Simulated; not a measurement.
# AlH₃Cl (doublet): PBE0, B3LYP, BHLYP over a scan of the distance Al1–H4 along a hydrogen transfer, cc-pVDZ

Aim: run AlH₃Cl (doublet) with these functionals over a scan of the distance Al1–H4 along a hydrogen transfer, and hold them against the top wave-function level at the same points.

Method: cc-pVDZ, all electrons in the functionals; program: unnamed code, Gaussian basis.

The runs, in order: PBE0, B3LYP, BHLYP, at 1.475 Å; 1.586 Å; 1.644 Å; 1.702 Å; 1.761 Å; 1.819 Å; 1.877 Å; 1.936 Å; 1.994 Å.

13 further runs of the same task are left out: 9 for a known fault of the program, 4 that didn't finish.

## Step 1: What is computed

The geometry derives from fragments relaxed apart (PBE0/def2-TZVP) and kept rigid, so it is no stationary point. A hydrogen atom is moved between rigid fragments.

5 atoms, charge 0, spin multiplicity 2.

Atoms are counted from 1 here; the program's logs count them from 0.

Bond lengths: Al1–H2 1.586 Å, Al1–H3 1.586 Å, Al1–H4 1.586 Å. Angles: H2–Al1–H3 120.0°, H2–Al1–H4 120.0°, H3–Al1–H4 120.0°.

No dispersion term is added. B3LYP takes the VWN-RPA correlation.

The geometry shown and the zero of energy belong to the point 1.586 Å. The yardstick, UCCSDT(Q), and other wave-function levels (R restricted, U unrestricted, valence and pair active spaces) come from earlier runs.

## Step 2: PBE0, 1.475 Å

Contents of in.yaml:

```yaml
crystal:
  periodic: [false, false, false]
  atoms:
    - {symbol: Al, position_ang: [-1.809442, 0.000000, 0.000000]}
    - {symbol: H, position_ang: [-2.602366, 1.373384, 0.000000]}
    - {symbol: H, position_ang: [-2.602366, -1.373384, 0.000000]}
    - {symbol: H, position_ang: [-0.334442, 0.000000, 0.000000]}
    - {symbol: Cl, position_ang: [1.534558, 0.000000, 0.000000]}
basis:
  gaussian: {orbitals: cc-pVDZ}
magnetization: {spin_polarized: true, initial_magnetization: 1}
hamiltonian: {xc: {name: PBE0}}
output: {forces: true, orbitals: {seedname: orbitals}}
```

Run with:

```bash
dft run in.yaml --threads 1 --pin off --events-out ev --progress --plain --max-ram 2393MiB
```

The log of the run, cut to the lines that bear on the results:

```text
Functional definition: PBE0
  name "PBE0"
  cite "Adamo & Barone, J. Chem. Phys. 110, 6158 (1999) doi:10.1063/1.478522"
  cite "Perdew, Burke & Ernzerhof, Phys. Rev. Lett. 77, 3865 (1996) doi:10.1103/PhysRevLett.77.3865"
  parent pbe
[...]
504 factors; integrals over basis functions are off by at most 2.1e-3 eV
[...]
mean field -19158.71412655 eV, -704.0697579080 hartree, gradient 7.3e-5 eV, S^2 0.753476; 1 other end points of the search recorded, 0 dependent functions left out
[...]
reference -19158.71415559 eV, -704.0697589752 hartree; 17, 16 occupied and 34, 35 virtual orbitals, 504 factors
Total energy: -19158.71415559 eV, -704.0697589752 hartree
Atom 0 at    -1.809442     0.000000     0.000000 Å, force    -2.843509     0.000000    -0.000000 eV/Å
Atom 1 at    -2.602366     1.373384     0.000000 Å, force     0.066924     0.143752     0.000000 eV/Å
Atom 2 at    -2.602366    -1.373384     0.000000 Å, force     0.066924    -0.143752     0.000000 eV/Å
Atom 3 at    -0.334442     0.000000     0.000000 Å, force     3.041331    -0.000000    -0.000000 eV/Å
Atom 4 at     1.534558     0.000000     0.000000 Å, force    -0.331671    -0.000000     0.000000 eV/Å
Dipole moment:    -0.532633     0.000000    -0.000000 e Å
```

Run time: 2.5 s. Hardware: 1 thread of Arm Neoverse V1, shared host.

From the report: ⟨S²⟩ of the determinant 0.753 (pure doublet: 0.75).

## Step 3: PBE0, 1.586 Å

Contents of in.yaml:

```yaml
crystal:
  periodic: [false, false, false]
  atoms:
    - {symbol: Al, position_ang: [-1.811149, 0.000000, 0.000000]}
    - {symbol: H, position_ang: [-2.604073, 1.373384, 0.000000]}
    - {symbol: H, position_ang: [-2.604073, -1.373384, 0.000000]}
    - {symbol: H, position_ang: [-0.225302, 0.000000, 0.000000]}
    - {symbol: Cl, position_ang: [1.532851, 0.000000, 0.000000]}
basis:
  gaussian: {orbitals: cc-pVDZ}
magnetization: {spin_polarized: true, initial_magnetization: 1}
hamiltonian: {xc: {name: PBE0}}
output: {orbitals: {seedname: orbitals}}
```

Launched as before.

The log of the run, cut to the lines that bear on the results:

```text
Functional definition: PBE0
  name "PBE0"
  cite "Adamo & Barone, J. Chem. Phys. 110, 6158 (1999) doi:10.1063/1.478522"
  cite "Perdew, Burke & Ernzerhof, Phys. Rev. Lett. 77, 3865 (1996) doi:10.1103/PhysRevLett.77.3865"
  parent pbe
[...]
506 factors; integrals over basis functions are off by at most 1.6e-3 eV
[...]
mean field -19158.96597702 eV, -704.0790132420 hartree, gradient 7.2e-5 eV, S^2 0.753984; 0 other end points of the search recorded, 0 dependent functions left out
reference -19158.96600622 eV, -704.0790143151 hartree; 17, 16 occupied and 34, 35 virtual orbitals, 506 factors
Total energy: -19158.96600622 eV, -704.0790143151 hartree
```

Wall time 2 s (1 thread of Arm Neoverse V1, shared host).

From the report: ⟨S²⟩ of the determinant 0.754 (pure doublet: 0.75).

## Step 4: PBE0, 1.644 Å

Contents of in.yaml:

```yaml
crystal:
  periodic: [false, false, false]
  atoms:
    - {symbol: Al, position_ang: [-1.812044, 0.000000, 0.000000]}
    - {symbol: H, position_ang: [-2.604968, 1.373384, 0.000000]}
    - {symbol: H, position_ang: [-2.604968, -1.373384, 0.000000]}
    - {symbol: H, position_ang: [-0.168044, 0.000000, 0.000000]}
    - {symbol: Cl, position_ang: [1.531956, 0.000000, 0.000000]}
basis:
  gaussian: {orbitals: cc-pVDZ}
magnetization: {spin_polarized: true, initial_magnetization: 1}
hamiltonian: {xc: {name: PBE0}}
output: {orbitals: {seedname: orbitals}}
```

Launched as before.

The log of the run, cut to the lines that bear on the results:

```text
Functional definition: PBE0
  name "PBE0"
  cite "Adamo & Barone, J. Chem. Phys. 110, 6158 (1999) doi:10.1063/1.478522"
  cite "Perdew, Burke & Ernzerhof, Phys. Rev. Lett. 77, 3865 (1996) doi:10.1103/PhysRevLett.77.3865"
  parent pbe
[...]
506 factors; integrals over basis functions are off by at most 1.3e-3 eV
[...]
mean field -19159.04930008 eV, -704.0820753079 hartree, gradient 7.5e-5 eV, S^2 0.754231; 0 other end points of the search recorded, 0 dependent functions left out
reference -19159.04932942 eV, -704.0820763861 hartree; 17, 16 occupied and 34, 35 virtual orbitals, 506 factors
Total energy: -19159.04932942 eV, -704.0820763861 hartree
```

Run time: 2 s. Hardware: 1 thread of Arm Neoverse V1, shared host.

From the report: ⟨S²⟩ of the determinant 0.754 (pure doublet: 0.75).

From 1.586 Å: -0.083 eV.

## Step 5: PBE0, 1.702 Å

Contents of in.yaml:

```yaml
crystal:
  periodic: [false, false, false]
  atoms:
    - {symbol: Al, position_ang: [-1.812937, 0.000000, 0.000000]}
    - {symbol: H, position_ang: [-2.605861, 1.373384, 0.000000]}
    - {symbol: H, position_ang: [-2.605861, -1.373384, 0.000000]}
    - {symbol: H, position_ang: [-0.110937, 0.000000, 0.000000]}
    - {symbol: Cl, position_ang: [1.531063, 0.000000, 0.000000]}
basis:
  gaussian: {orbitals: cc-pVDZ}
magnetization: {spin_polarized: true, initial_magnetization: 1}
hamiltonian: {xc: {name: PBE0}}
output: {orbitals: {seedname: orbitals}}
```

The command is unchanged.

The log of the run, cut to the lines that bear on the results:

```text
Functional definition: PBE0
  name "PBE0"
  cite "Adamo & Barone, J. Chem. Phys. 110, 6158 (1999) doi:10.1063/1.478522"
  cite "Perdew, Burke & Ernzerhof, Phys. Rev. Lett. 77, 3865 (1996) doi:10.1103/PhysRevLett.77.3865"
  parent pbe
[...]
506 factors; integrals over basis functions are off by at most 1.1e-3 eV
[...]
mean field -19159.11391893 eV, -704.0844500069 hartree, gradient 7.7e-5 eV, S^2 0.754364; 0 other end points of the search recorded, 0 dependent functions left out
reference -19159.11394844 eV, -704.0844510913 hartree; 17, 16 occupied and 34, 35 virtual orbitals, 506 factors
Total energy: -19159.11394844 eV, -704.0844510913 hartree
```

Run time: 1.9 s. Hardware: 1 thread of Arm Neoverse V1, shared host.

From the report: ⟨S²⟩ of the determinant 0.754 (pure doublet: 0.75).

From 1.586 Å: -0.148 eV.

## Step 6: PBE0, 1.761 Å

Contents of in.yaml:

```yaml
crystal:
  periodic: [false, false, false]
  atoms:
    - {symbol: Al, position_ang: [-1.813846, 0.000000, 0.000000]}
    - {symbol: H, position_ang: [-2.606770, 1.373384, 0.000000]}
    - {symbol: H, position_ang: [-2.606770, -1.373384, 0.000000]}
    - {symbol: H, position_ang: [-0.052846, 0.000000, 0.000000]}
    - {symbol: Cl, position_ang: [1.530154, 0.000000, 0.000000]}
basis:
  gaussian: {orbitals: cc-pVDZ}
magnetization: {spin_polarized: true, initial_magnetization: 1}
hamiltonian: {xc: {name: PBE0}}
output: {forces: true, orbitals: {seedname: orbitals}}
```

Same command.

The log of the run:

```text
Functional definition: PBE0
  name "PBE0"
  cite "Adamo & Barone, J. Chem. Phys. 110, 6158 (1999) doi:10.1063/1.478522"
  cite "Perdew, Burke & Ernzerhof, Phys. Rev. Lett. 77, 3865 (1996) doi:10.1103/PhysRevLett.77.3865"
  parent pbe
  parameter a = 0.25
  parameter kappa = 0.804
  parameter beta = 0.06672455060314922
  exchange = (1 - a)*pbe_x(kappa = kappa, mu = beta*pi^2/3) + a*exact_x
  correlation = pbe_c(beta = beta)
506 factors; integrals over basis functions are off by at most 1.0e-3 eV
mean field evaluation 1: about -19158.5168 eV, gradient 9.2e0 eV
mean field evaluation 2: about -19158.6702 eV, gradient 8.6e0 eV
mean field evaluation 4: about -19159.1333 eV, gradient 2.9e-1 eV
mean field evaluation 8: about -19159.1691 eV, gradient 1.2e-2 eV
mean field evaluation 16: about -19159.1691 eV, gradient 1.9e-5 eV
mean field -19159.16908352 eV, -704.0864772680 hartree, gradient 1.9e-5 eV, S^2 0.754301; 0 other end points of the search recorded, 0 dependent functions left out
the calculation of the forces begins
reference -19159.16911322 eV, -704.0864783595 hartree; 17, 16 occupied and 34, 35 virtual orbitals, 506 factors
Total energy: -19159.16911322 eV, -704.0864783595 hartree
Atom 0 at    -1.813846     0.000000     0.000000 Å, force    -0.493931    -0.000000     0.000000 eV/Å
Atom 1 at    -2.606770     1.373384     0.000000 Å, force     0.068076     0.182698    -0.000000 eV/Å
Atom 2 at    -2.606770    -1.373384     0.000000 Å, force     0.068076    -0.182698    -0.000000 eV/Å
Atom 3 at    -0.052846     0.000000     0.000000 Å, force     0.876505     0.000000     0.000000 eV/Å
Atom 4 at     1.530154     0.000000     0.000000 Å, force    -0.518727     0.000000    -0.000000 eV/Å
Dipole moment:    -0.630009     0.000000    -0.000000 e Å
```

It took 2.4 s on 1 thread of Arm Neoverse V1, shared host.

From the report: ⟨S²⟩ of the determinant 0.754 (pure doublet: 0.75).

From 1.586 Å: -0.203 eV.

Orbitals, density, ELF and potential are computed afterwards from the orbital file.

Frontier orbitals at PBE0/cc-pVDZ (alpha spin), with the share of their density that lies nearest to each atom:

```
orbital  energy (eV)                                    lies on
 HOMO-1        -8.49                                   Cl5 94 %
   HOMO        -6.82                Cl5 38 %; H4 24 %; Al1 22 %
   LUMO        -2.55  Al1 58 %; H2, H3 about 15 % each; H4 11 %
```

ELF in a plane through or near 5 of the atoms.

Ten even steps from '0' (0.00) to '9' (1.00):
```
0000000000000000000000000000
0000000000000000000000000000
0000000012320000000000000000
0000000589985100000000000000
0000003899998200000000000000
0000007999999410000233210000
0000018999999421002566531000
0000007999997444213888762000
0000002689312158866767873000
0000000123176239987253673100
0000000122177239987253673100
0000002688423158866756873000
0000007999996444314788752000
0000018999999420002566531000
0000007999999410000233210000
0000003899998200000000000000
0000000589995100000000000000
0000000013320000000000000000
0000000000000000000000000000
0000000000000000000000000000
```
The map spans 10.5 Å across and 7.9 Å up, centred on the molecule. Atoms in the plane (x, y in Å): Al1 (-0.7, 0.0), H2 (-1.5, 1.4), H3 (-1.5, -1.4), H4 (1.1, 0.0), Cl5 (2.6, 0.0).

log10 of the density (e/Å³) in the same plane.

Ten even steps from '0' (-4.0) to '9' (1.6):
```
0000000000000000000000000000
0000000011111000000000000000
0000001122222110000000000000
0000012233333221111111100000
0000012344444322112222210000
0000123456655433223333332100
0000123456765544344555443210
0000123556766555555666554320
0000123456667656666777664320
0000123455799766777898765321
0000123455799766777898765321
0000123456677656666777664320
0000123556766555555666554320
0000123557765544334555443210
0000123455655433223333332100
0000012344444322112222210000
0000012233333221111111100000
0000001122222110000000000000
0000000011111000000000000000
0000000000000000000000000000
```
The map spans 10.5 Å across and 7.9 Å up, centred on the molecule. Atoms in the plane (x, y in Å): Al1 (-0.7, 0.0), H2 (-1.5, 1.4), H3 (-1.5, -1.4), H4 (1.1, 0.0), Cl5 (2.6, 0.0).

On the surface of density 0.002 e/bohr³ the electrostatic potential runs from -0.99 V near Cl5 to 4.02 V near Al1.

The spin density lies nearest to Cl5 41 %; Al1 23 %; H4 22 %; H2, H3 about 7 % each.

## Step 7: PBE0, 1.819 Å

Contents of in.yaml:

```yaml
crystal:
  periodic: [false, false, false]
  atoms:
    - {symbol: Al, position_ang: [-1.814739, 0.000000, 0.000000]}
    - {symbol: H, position_ang: [-2.607663, 1.373384, 0.000000]}
    - {symbol: H, position_ang: [-2.607663, -1.373384, 0.000000]}
    - {symbol: H, position_ang: [0.004261, 0.000000, 0.000000]}
    - {symbol: Cl, position_ang: [1.529261, 0.000000, 0.000000]}
basis:
  gaussian: {orbitals: cc-pVDZ}
magnetization: {spin_polarized: true, initial_magnetization: 1}
hamiltonian: {xc: {name: PBE0}}
output: {forces: true, orbitals: {seedname: orbitals}}
```

Launched as before.

The log of the run:

```text
Functional definition: PBE0
  name "PBE0"
  cite "Adamo & Barone, J. Chem. Phys. 110, 6158 (1999) doi:10.1063/1.478522"
  cite "Perdew, Burke & Ernzerhof, Phys. Rev. Lett. 77, 3865 (1996) doi:10.1103/PhysRevLett.77.3865"
  parent pbe
  parameter a = 0.25
  parameter kappa = 0.804
  parameter beta = 0.06672455060314922
  exchange = (1 - a)*pbe_x(kappa = kappa, mu = beta*pi^2/3) + a*exact_x
  correlation = pbe_c(beta = beta)
504 factors; integrals over basis functions are off by at most 1.6e-3 eV
mean field evaluation 1: about -19158.5619 eV, gradient 9.2e0 eV
mean field evaluation 2: about -19158.7399 eV, gradient 8.4e0 eV
mean field evaluation 4: about -19159.1801 eV, gradient 2.7e-1 eV
mean field evaluation 8: about -19159.2172 eV, gradient 1.2e-2 eV
mean field evaluation 16: about -19159.2172 eV, gradient 7.7e-5 eV
mean field -19159.21724457 eV, -704.0882471542 hartree, gradient 7.7e-5 eV, S^2 0.754016; 0 other end points of the search recorded, 0 dependent functions left out
the calculation of the forces begins
reference -19159.21727445 eV, -704.0882482522 hartree; 17, 16 occupied and 34, 35 virtual orbitals, 504 factors
Total energy: -19159.21727445 eV, -704.0882482522 hartree
Atom 0 at    -1.814739     0.000000     0.000000 Å, force    -0.419270    -0.000000     0.000000 eV/Å
Atom 1 at    -2.607663     1.373384     0.000000 Å, force     0.045322     0.195810    -0.000000 eV/Å
Atom 2 at    -2.607663    -1.373384     0.000000 Å, force     0.045322    -0.195810    -0.000000 eV/Å
Atom 3 at     0.004261     0.000000     0.000000 Å, force     0.782174    -0.000000    -0.000000 eV/Å
Atom 4 at     1.529261     0.000000     0.000000 Å, force    -0.453550     0.000000    -0.000000 eV/Å
Dipole moment:    -0.604192     0.000000     0.000000 e Å
```

Wall time 2.7 s (1 thread of Arm Neoverse V1, shared host).

From the report: ⟨S²⟩ of the determinant 0.754 (pure doublet: 0.75).

From 1.586 Å: -0.251 eV.

## Step 8: PBE0, 1.877 Å

Contents of in.yaml:

```yaml
crystal:
  periodic: [false, false, false]
  atoms:
    - {symbol: Al, position_ang: [-1.815632, 0.000000, 0.000000]}
    - {symbol: H, position_ang: [-2.608556, 1.373384, 0.000000]}
    - {symbol: H, position_ang: [-2.608556, -1.373384, 0.000000]}
    - {symbol: H, position_ang: [0.061368, 0.000000, 0.000000]}
    - {symbol: Cl, position_ang: [1.528368, 0.000000, 0.000000]}
basis:
  gaussian: {orbitals: cc-pVDZ}
magnetization: {spin_polarized: true, initial_magnetization: 1}
hamiltonian: {xc: {name: PBE0}}
output: {orbitals: {seedname: orbitals}}
```

Same command.

The log of the run, cut to the lines that bear on the results:

```text
Functional definition: PBE0
  name "PBE0"
  cite "Adamo & Barone, J. Chem. Phys. 110, 6158 (1999) doi:10.1063/1.478522"
  cite "Perdew, Burke & Ernzerhof, Phys. Rev. Lett. 77, 3865 (1996) doi:10.1103/PhysRevLett.77.3865"
  parent pbe
[...]
504 factors; integrals over basis functions are off by at most 1.3e-3 eV
[...]
mean field -19159.25856181 eV, -704.0897655345 hartree, gradient 6.8e-5 eV, S^2 0.753563; 0 other end points of the search recorded, 0 dependent functions left out
reference -19159.25859182 eV, -704.0897666374 hartree; 17, 16 occupied and 34, 35 virtual orbitals, 504 factors
Total energy: -19159.25859182 eV, -704.0897666374 hartree
```

Wall time 1.9 s (1 thread of Arm Neoverse V1, shared host).

From the report: ⟨S²⟩ of the determinant 0.754 (pure doublet: 0.75).

From 1.586 Å: -0.293 eV.

## Step 9: PBE0, 1.936 Å

Contents of in.yaml:

```yaml
crystal:
  periodic: [false, false, false]
  atoms:
    - {symbol: Al, position_ang: [-1.816541, 0.000000, 0.000000]}
    - {symbol: H, position_ang: [-2.609464, 1.373384, 0.000000]}
    - {symbol: H, position_ang: [-2.609464, -1.373384, 0.000000]}
    - {symbol: H, position_ang: [0.119459, 0.000000, 0.000000]}
    - {symbol: Cl, position_ang: [1.527459, 0.000000, 0.000000]}
basis:
  gaussian: {orbitals: cc-pVDZ}
magnetization: {spin_polarized: true, initial_magnetization: 1}
hamiltonian: {xc: {name: PBE0}}
output: {forces: true, orbitals: {seedname: orbitals}}
```

Same command.

The log of the run:

```text
Functional definition: PBE0
  name "PBE0"
  cite "Adamo & Barone, J. Chem. Phys. 110, 6158 (1999) doi:10.1063/1.478522"
  cite "Perdew, Burke & Ernzerhof, Phys. Rev. Lett. 77, 3865 (1996) doi:10.1103/PhysRevLett.77.3865"
  parent pbe
  parameter a = 0.25
  parameter kappa = 0.804
  parameter beta = 0.06672455060314922
  exchange = (1 - a)*pbe_x(kappa = kappa, mu = beta*pi^2/3) + a*exact_x
  correlation = pbe_c(beta = beta)
504 factors; integrals over basis functions are off by at most 1.3e-3 eV
mean field evaluation 1: about -19158.6373 eV, gradient 9.1e0 eV
mean field evaluation 2: about -19158.8986 eV, gradient 7.5e0 eV
mean field evaluation 4: about -19159.2442 eV, gradient 2.5e-1 eV
mean field evaluation 8: about -19159.2862 eV, gradient 1.6e-2 eV
mean field evaluation 16: about -19159.2862 eV, gradient 6.2e-5 eV
mean field -19159.28624357 eV, -704.0907828207 hartree, gradient 6.2e-5 eV, S^2 0.753044; 0 other end points of the search recorded, 0 dependent functions left out
the calculation of the forces begins
reference -19159.28627366 eV, -704.0907839262 hartree; 17, 16 occupied and 34, 35 virtual orbitals, 504 factors
Total energy: -19159.28627366 eV, -704.0907839262 hartree
Atom 0 at    -1.816541     0.000000     0.000000 Å, force    -0.426733    -0.000000    -0.000000 eV/Å
Atom 1 at    -2.609464     1.373384     0.000000 Å, force    -0.016832     0.222715     0.000000 eV/Å
Atom 2 at    -2.609464    -1.373384     0.000000 Å, force    -0.016832    -0.222715     0.000000 eV/Å
Atom 3 at     0.119459     0.000000     0.000000 Å, force     0.273652    -0.000000    -0.000000 eV/Å
Atom 4 at     1.527459     0.000000     0.000000 Å, force     0.186746    -0.000000     0.000000 eV/Å
Dipole moment:    -0.507121     0.000000    -0.000000 e Å
```

Wall time 2.6 s (1 thread of Arm Neoverse V1, shared host).

From the report: ⟨S²⟩ of the determinant 0.753 (pure doublet: 0.75).

From 1.586 Å: -0.320 eV.

The fields below are evaluated on a grid from the run's orbitals.

Frontier orbitals at PBE0/cc-pVDZ (alpha spin), with the share of their density that lies nearest to each atom:

```
orbital  energy (eV)                                    lies on
   HOMO        -6.34                H4 29 %; Al1 29 %; Cl5 22 %
   LUMO        -2.53  Al1 58 %; H2, H3 about 15 % each; H4 11 %
```

ELF in a plane through or near 5 of the atoms.

Values, 10 rows by 14 columns:
```
0.00 0.00 0.00 0.00 0.00 0.00 0.00 0.00 0.00 0.00 0.00 0.00 0.00 0.00
0.00 0.00 0.00 0.00 0.15 0.32 0.04 0.00 0.00 0.00 0.00 0.00 0.00 0.00
0.00 0.00 0.00 0.46 0.99 1.00 0.66 0.03 0.00 0.00 0.05 0.02 0.00 0.00
0.00 0.00 0.03 0.94 1.00 1.00 0.85 0.23 0.04 0.17 0.70 0.56 0.13 0.00
0.00 0.00 0.01 0.30 0.90 0.43 0.17 0.64 0.69 0.67 0.54 0.84 0.35 0.02
0.00 0.00 0.00 0.06 0.33 0.07 0.76 0.50 0.93 0.83 0.67 0.68 0.39 0.02
0.00 0.00 0.02 0.82 1.00 1.00 0.57 0.51 0.21 0.37 0.88 0.79 0.26 0.01
0.00 0.00 0.01 0.88 1.00 1.00 0.84 0.09 0.01 0.05 0.34 0.23 0.02 0.00
0.00 0.00 0.00 0.13 0.89 0.96 0.36 0.01 0.00 0.00 0.00 0.00 0.00 0.00
0.00 0.00 0.00 0.00 0.00 0.01 0.00 0.00 0.00 0.00 0.00 0.00 0.00 0.00
```
The map spans 10.4 Å across and 7.9 Å up, centred on the molecule. Atoms in the plane (x, y in Å): Al1 (-0.7, 0.0), H2 (-1.5, 1.4), H3 (-1.5, -1.4), H4 (1.2, 0.0), Cl5 (2.6, 0.0).

On the surface of density 0.002 e/bohr³ the electrostatic potential runs from -0.85 V near Cl5 to 3.73 V near Al1.

The spin density lies nearest to Al1 31 %; H4 30 %; Cl5 22 %; H2, H3 about 9 % each.

## Step 10: PBE0, 1.994 Å

Contents of in.yaml:

```yaml
crystal:
  periodic: [false, false, false]
  atoms:
    - {symbol: Al, position_ang: [-1.817434, 0.000000, 0.000000]}
    - {symbol: H, position_ang: [-2.610357, 1.373384, 0.000000]}
    - {symbol: H, position_ang: [-2.610357, -1.373384, 0.000000]}
    - {symbol: H, position_ang: [0.176566, 0.000000, 0.000000]}
    - {symbol: Cl, position_ang: [1.526566, 0.000000, 0.000000]}
basis:
  gaussian: {orbitals: cc-pVDZ}
magnetization: {spin_polarized: true, initial_magnetization: 1}
hamiltonian: {xc: {name: PBE0}}
output: {orbitals: {seedname: orbitals}}
```

Same command.

The log of the run, cut to the lines that bear on the results:

```text
Functional definition: PBE0
  name "PBE0"
  cite "Adamo & Barone, J. Chem. Phys. 110, 6158 (1999) doi:10.1063/1.478522"
  cite "Perdew, Burke & Ernzerhof, Phys. Rev. Lett. 77, 3865 (1996) doi:10.1103/PhysRevLett.77.3865"
  parent pbe
[...]
506 factors; integrals over basis functions are off by at most 1.0e-3 eV
[...]
mean field -19159.28485335 eV, -704.0907317309 hartree, gradient 5.4e-5 eV, S^2 0.752583; 0 other end points of the search recorded, 0 dependent functions left out
reference -19159.28488344 eV, -704.0907328368 hartree; 17, 16 occupied and 34, 35 virtual orbitals, 506 factors
Total energy: -19159.28488344 eV, -704.0907328368 hartree
```

It took 2 s on 1 thread of Arm Neoverse V1, shared host.

From the report: ⟨S²⟩ of the determinant 0.753 (pure doublet: 0.75).

From 1.586 Å: -0.319 eV.

(Part 1 of 3 ends here.)
